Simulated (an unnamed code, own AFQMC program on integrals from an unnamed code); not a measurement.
**C₂H₂ (singlet): AFQMC on the coupled-cluster ladder at distance C1–C2 = 1.438 Å, cc-pVDZ**

How near does AFQMC come to the top of the ladder for C₂H₂ (singlet)?

Method: cc-pVDZ, frozen cores; program: unnamed code, Gaussian basis, and an in-house AFQMC program on its integrals; all values are calculated.

Plan: PBE (unrestricted); r2SCAN (unrestricted); PBE0 (unrestricted); B3LYP (unrestricted); wB97M-V (unrestricted); B2PLYP (unrestricted); CCSD(T) on RHF; CCSDT(Q) on RHF; Phaseless AFQMC, CISD trial on RHF; UHF; CCSD(T) on UHF; CCSDT(Q) on UHF; Phaseless AFQMC, CISD trial on UHF.

4 further runs of the same task are left out: 1 for a known fault of the program, 3 that didn't finish.

## (1) The geometry

The geometry derives from a PBE0/def2-TZVP stationary point (not a proven minimum). One bond is set to the value named and the two fragments are kept rigid.

4 atoms, charge 0, spin multiplicity 1.

Atoms are counted from 1 here; the program's logs count them from 0.

Bond lengths: C1–C2 1.438 Å, C1–H3 1.065 Å, C2–H4 1.065 Å. Angles: C2–C1–H3 180.0°, C1–C2–H4 180.0°.

Geometry (Å):

```mol
C2H2
  3D, bonds by distance, orders not assigned

  4  3  0  0  0  0  0  0  0  0999 V2000
    0.0000    0.0000    0.7190 C   0  0
    0.0000    0.0000   -0.7190 C   0  0
    0.0000    0.0000    1.7837 H   0  0
    0.0000    0.0000   -1.7837 H   0  0
  1  2  8  0
  1  3  8  0
  2  4  8  0
M  END
```

## (2) PBE (unrestricted)

File in.yaml:

```yaml
crystal:
  periodic: [false, false, false]
  atoms:
    - {symbol: C, position_ang: [0.000000, 0.000000, 0.719000]}
    - {symbol: C, position_ang: [0.000000, 0.000000, -0.719000]}
    - {symbol: H, position_ang: [0.000000, 0.000000, 1.783687]}
    - {symbol: H, position_ang: [0.000000, 0.000000, -1.783687]}
basis:
  gaussian: {orbitals: cc-pVDZ}
magnetization: {spin_polarized: true, initial_magnetization: 0}
hamiltonian: {xc: {name: PBE}}
output: {orbitals: {seedname: orbitals}}
```

On the command line:

```console
dft run in.yaml --threads 1 --pin off --events-out ev --progress --plain --max-ram 1382MiB
```

Standard output:

```text
Functional definition: PBE
  name "PBE"
  cite "Perdew, Burke & Ernzerhof, Phys. Rev. Lett. 77, 3865 (1996) doi:10.1103/PhysRevLett.77.3865"
  parent pbe
  parameter kappa = 0.804
  parameter beta = 0.06672455060314922
  exchange = pbe_x(kappa = kappa, mu = beta*pi^2/3)
  correlation = pbe_c(beta = beta)
476 factors; their error is unknown
mean field evaluation 1: about -2097.3545 eV, gradient 1.9e1 eV
mean field evaluation 2: about -2097.1400 eV, gradient 2.1e1 eV
mean field evaluation 4: about -2099.6844 eV, gradient 9.9e-2 eV
mean field evaluation 8: about -2099.6756 eV, gradient 7.7e-4 eV
mean field evaluation 16: about -2099.6756 eV, gradient 7.8e-7 eV
mean field -2099.67560124 eV, -77.1616551345 hartree, gradient 7.8e-7 eV, S^2 0.000000; 1 other end points of the search recorded, 0 dependent functions left out
reference -2099.67562206 eV, -77.1616558994 hartree; 7, 7 occupied and 31, 31 virtual orbitals, 476 factors
Total energy: -2099.67562206 eV, -77.1616558994 hartree
```

Wall time 0.51 s (1 thread of Arm Neoverse V2, shared host).

From the report: ⟨S²⟩ of the determinant 0.000 (pure singlet: 0.00).

## (3) r2SCAN (unrestricted)

Changes to in.yaml since step 2:

```diff
@@ -10,3 +10,2 @@
 magnetization: {spin_polarized: true, initial_magnetization: 0}
-hamiltonian: {xc: {name: PBE}}
-output: {orbitals: {seedname: orbitals}}
+hamiltonian: {xc: {name: r2SCAN}}
```

Launched as before.

Standard output:

```text
Functional definition: r2SCAN
  name "r2SCAN"
  cite "Furness, Kaplan, Ning, Perdew & Sun, J. Phys. Chem. Lett. 11, 8208 (2020) doi:10.1021/acs.jpclett.0c02405"
  cite "Furness, Kaplan, Ning, Perdew & Sun, J. Phys. Chem. Lett. 11, 9248 (2020) doi:10.1021/acs.jpclett.0c03077"
  parent r2scan
  parameter k0 = 0.174
  parameter k1 = 0.065
  parameter a1 = 4.9479
  exchange = r2scan_x(k0 = k0, k1 = k1, a1 = a1)
  correlation = r2scan_c
476 factors; their error is unknown
mean field evaluation 1: about -2099.2409 eV, gradient 1.7e1 eV
mean field evaluation 2: about -2099.5974 eV, gradient 1.6e1 eV
mean field evaluation 4: about -2101.0224 eV, gradient 6.0e-2 eV
mean field evaluation 8: about -2101.0155 eV, gradient 1.8e-3 eV
mean field evaluation 16: about -2101.0155 eV, gradient 4.7e-6 eV
mean field -2101.01553572 eV, -77.2108968183 hartree, gradient 4.4e-6 eV, S^2 0.000000; 2 other end points of the search recorded, 0 dependent functions left out
reference -2101.01554195 eV, -77.2108970472 hartree; 7, 7 occupied and 31, 31 virtual orbitals, 476 factors
Total energy: -2101.01554195 eV, -77.2108970472 hartree
```

Wall time 2.2 s (1 thread of Arm Neoverse V2, shared host).

From the report: ⟨S²⟩ of the determinant 0.000 (pure singlet: 0.00).

## (4) PBE0 (unrestricted)

Changes to in.yaml since step 3:

```diff
@@ -10,2 +10,3 @@
 magnetization: {spin_polarized: true, initial_magnetization: 0}
-hamiltonian: {xc: {name: r2SCAN}}
+hamiltonian: {xc: {name: PBE0}}
+output: {orbitals: {seedname: orbitals}}
```

The command is unchanged.

Standard output:

```text
Functional definition: PBE0
  name "PBE0"
  cite "Adamo & Barone, J. Chem. Phys. 110, 6158 (1999) doi:10.1063/1.478522"
  cite "Perdew, Burke & Ernzerhof, Phys. Rev. Lett. 77, 3865 (1996) doi:10.1103/PhysRevLett.77.3865"
  parent pbe
  parameter a = 0.25
  parameter kappa = 0.804
  parameter beta = 0.06672455060314922
  exchange = (1 - a)*pbe_x(kappa = kappa, mu = beta*pi^2/3) + a*exact_x
  correlation = pbe_c(beta = beta)
356 factors; integrals over basis functions are off by at most 4.2e-4 eV
mean field evaluation 1: about -2098.2508 eV, gradient 1.5e1 eV
mean field evaluation 2: about -2098.7841 eV, gradient 1.2e1 eV
mean field evaluation 4: about -2099.5812 eV, gradient 2.0e-1 eV
mean field evaluation 8: about -2099.5809 eV, gradient 1.4e-3 eV
mean field evaluation 16: about -2098.8503 eV, gradient 3.2e0 eV
mean field -2099.58093586 eV, -77.1581762456 hartree, gradient 9.0e-6 eV, S^2 0.000000; 1 other end points of the search recorded, 0 dependent functions left out
reference -2099.58095108 eV, -77.1581768052 hartree; 7, 7 occupied and 31, 31 virtual orbitals, 356 factors
Total energy: -2099.58095108 eV, -77.1581768052 hartree
```

It took 0.57 s on 1 thread of Arm Neoverse V2, shared host.

From the report: ⟨S²⟩ of the determinant 0.000 (pure singlet: 0.00).

## (5) B3LYP (unrestricted)

Changes to in.yaml since step 4:

```diff
@@ -10,3 +10,2 @@
 magnetization: {spin_polarized: true, initial_magnetization: 0}
-hamiltonian: {xc: {name: PBE0}}
-output: {orbitals: {seedname: orbitals}}
+hamiltonian: {xc: {name: B3LYP}}
```

The command is unchanged.

Standard output, shortened:

```text
Functional definition: B3LYP
  name "B3LYP"
  cite "Stephens, Devlin, Chabalowski & Frisch, J. Phys. Chem. 98, 11623 (1994) doi:10.1021/j100096a001"
  cite "Becke, Phys. Rev. A 38, 3098 (1988) doi:10.1103/PhysRevA.38.3098"
  cite "Lee, Yang & Parr, Phys. Rev. B 37, 785 (1988) doi:10.1103/PhysRevB.37.785"
  cite "Vosko, Wilk & Nusair, Can. J. Phys. 58, 1200 (1980) doi:10.1139/p80-159"
[...]
356 factors; integrals over basis functions are off by at most 4.2e-4 eV
[...]
mean field -2102.44837719 eV, -77.2635527709 hartree, gradient 1.3e-5 eV, S^2 0.000000; 1 other end points of the search recorded, 0 dependent functions left out
reference -2102.44853334 eV, -77.2635585094 hartree; 7, 7 occupied and 31, 31 virtual orbitals, 356 factors
Total energy: -2102.44853334 eV, -77.2635585094 hartree
```

It took 0.6 s on 1 thread of Arm Neoverse V2, shared host.

From the report: ⟨S²⟩ of the determinant 0.000 (pure singlet: 0.00).

## (6) wB97M-V (unrestricted)

Changes to in.yaml since step 5:

```diff
@@ -10,2 +10,3 @@
 magnetization: {spin_polarized: true, initial_magnetization: 0}
-hamiltonian: {xc: {name: B3LYP}}
+hamiltonian: {xc: {name: wB97M-V}}
+output: {orbitals: {seedname: orbitals}}
```

Same command.

Standard output, shortened:

```text
Functional definition: wB97M-V
  name "wB97M-V"
  cite "Mardirossian & Head-Gordon, J. Chem. Phys. 144, 214110 (2016) doi:10.1063/1.4952647"
  cite "Becke, J. Chem. Phys. 107, 8554 (1997) doi:10.1063/1.475007"
  cite "Vydrov & Van Voorhis, J. Chem. Phys. 133, 244103 (2010) doi:10.1063/1.3521275"
  # Of w^i u^j: cxij and so on, Table III.
[...]
  gx(w, u) = 1 - cx + cx01*u + cx10*w
  gss(w, u) = css00 + css04*u^4 + css10*w + css20*w^2 + css43*w^4*u^3
  gos(w, u) = cos00 + cos10*w + (cos20 + cos21*u)*w^2 + (cos60 + cos61*u)*w^6
[...]
      + integral(e_c_pw_mod_opposite_spin*gos(b97_w_opposite, b97_u_opposite)) + vv10(b, c)
356 factors; integrals over basis functions are off by at most 4.2e-4 eV
118 factors; integrals over basis functions are off by at most 1.4e-5 eV
[...]
mean field -2101.28806776 eV, -77.2209121859 hartree, gradient 4.8e-6 eV, S^2 0.000000; 1 other end points of the search recorded, 0 dependent functions left out
reference -2101.28809273 eV, -77.2209131037 hartree; 7, 7 occupied and 31, 31 virtual orbitals, 356 factors
Total energy: -2101.28809273 eV, -77.2209131037 hartree
```

Run time: 1.8 s. Hardware: 1 thread of Arm Neoverse V2, shared host.

From the report: ⟨S²⟩ of the determinant 0.000 (pure singlet: 0.00).

## (7) B2PLYP (unrestricted)

Changes to in.yaml since step 6:

```diff
@@ -10,3 +10,3 @@
 magnetization: {spin_polarized: true, initial_magnetization: 0}
-hamiltonian: {xc: {name: wB97M-V}}
-output: {orbitals: {seedname: orbitals}}
+hamiltonian: {xc: {name: B2PLYP}}
+correlation: {electrons: outside_noble_gas}
```

Same command.

Standard output, shortened:

```text
Functional definition: B2PLYP
  name "B2PLYP"
  cite "Grimme, J. Chem. Phys. 124, 034108 (2006) doi:10.1063/1.2148954"
  cite "Becke, Phys. Rev. A 38, 3098 (1988) doi:10.1103/PhysRevA.38.3098"
  cite "Lee, Yang & Parr, Phys. Rev. B 37, 785 (1988) doi:10.1103/PhysRevB.37.785"
[...]
356 factors; integrals over basis functions are off by at most 4.2e-4 eV
[...]
mean field -2097.48199967 eV, -77.0810417636 hartree, gradient 2.7e-6 eV, S^2 0.308409; 4 other end points of the search recorded, 0 dependent functions left out
2 core orbitals not correlated: weight in the atoms' cores, before any rotation towards them, 1.000 or more for the frozen orbitals, at most 0.000 for the correlated occupied ones
reference -2097.48209896 eV, -77.0810454122 hartree; 5, 5 occupied and 31, 31 virtual orbitals, 356 factors
second order -9.38876312 eV of doubles, -0.00000000 eV of singles
Total energy: -2100.01706500 eV, -77.1742036960 hartree
```

It took 1.4 s on 1 thread of Arm Neoverse V2, shared host.

From the report: ⟨S²⟩ of the determinant 0.308 (pure singlet: 0.00).

## (8) CCSD(T) on RHF

Changes to in.yaml since step 7:

```diff
@@ -9,4 +9,3 @@
   gaussian: {orbitals: cc-pVDZ}
-magnetization: {spin_polarized: true, initial_magnetization: 0}
-hamiltonian: {xc: {name: B2PLYP}}
-correlation: {electrons: outside_noble_gas}
+magnetization: {spin_polarized: false}
+correlation: {method: ccsd_t, electrons: outside_noble_gas, hamiltonian_folder: ham}
```

The command is unchanged.

Standard output, shortened:

```text
Functional definition: HF
  name "HF"
  cite "Fock, Z. Phys. 61, 126 (1930) doi:10.1007/BF01340294"
  parent pbe
[...]
356 factors; integrals over basis functions are off by at most 4.2e-4 eV
[...]
mean field -2088.02791385 eV, -76.7336105177 hartree, gradient 2.2e-6 eV, S^2 0.000000; 0 other end points of the search recorded, 0 dependent functions left out; unrestricted orbitals would lower it
2 core orbitals not correlated: weight in the atoms' cores, before any rotation towards them, 1.000 or more for the frozen orbitals, at most 0.000 for the correlated occupied ones
reference -2088.02791385 eV, -76.7336105177 hartree; 5, 5 occupied and 31, 31 virtual orbitals, 356 factors
second order -8.08677544 eV of doubles, -0.00000000 eV of singles
cycle   1  -7.73598688 eV  change    3.5e-1 eV  update   1.1e-1
[...]
cycle  11  -8.31172448 eV  change    1.3e-6 eV  update   5.1e-7
perturbative correction -0.47002702 eV, -0.0172731745 hartree
Total energy: -2096.80966535 eV, -77.0563339331 hartree
```

It took 0.3 s on 1 thread of Arm Neoverse V2, shared host.

From the report: correlation -8.7818 eV; T1 0.019; largest double amplitude 0.15.

This run also writes the integrals to the folder ham.

## (9) CCSDT(Q) on RHF

Changes to in.yaml since step 8:

```diff
@@ -10,2 +10,2 @@
 magnetization: {spin_polarized: false}
-correlation: {method: ccsd_t, electrons: outside_noble_gas, hamiltonian_folder: ham}
+correlation: {method: ccsdt_q, electrons: outside_noble_gas}
```

Launched as before.

Standard output, shortened:

```text
Functional definition: HF
  name "HF"
  cite "Fock, Z. Phys. 61, 126 (1930) doi:10.1007/BF01340294"
  parent pbe
[...]
660 factors; integrals over basis functions are off by at most 1.2e-7 eV
[...]
mean field -2088.02793249 eV, -76.7336112029 hartree, gradient 2.2e-6 eV, S^2 0.000000; 0 other end points of the search recorded, 0 dependent functions left out; unrestricted orbitals would lower it
2 core orbitals not correlated: weight in the atoms' cores, before any rotation towards them, 1.000 or more for the frozen orbitals, at most 0.000 for the correlated occupied ones
reference -2088.02793249 eV, -76.7336112029 hartree; 5, 5 occupied and 31, 31 virtual orbitals, 660 factors
second order -8.08679182 eV of doubles, -0.00000000 eV of singles
cycle   1  -7.73598547 eV  change    3.5e-1 eV  update   1.3e-1
[...]
cycle  15  -8.78206633 eV  change    3.7e-7 eV  update   2.1e-7
perturbative correction -0.06642351 eV, -0.0024410189 hartree
Total energy: -2096.87642233 eV, -77.0587872066 hartree
```

Wall time 2.5 s (1 thread of Arm Neoverse V2, shared host).

From the report: correlation -8.8485 eV; T1 0.018; largest double amplitude 0.17.

(Continued in part 2 of 2.)
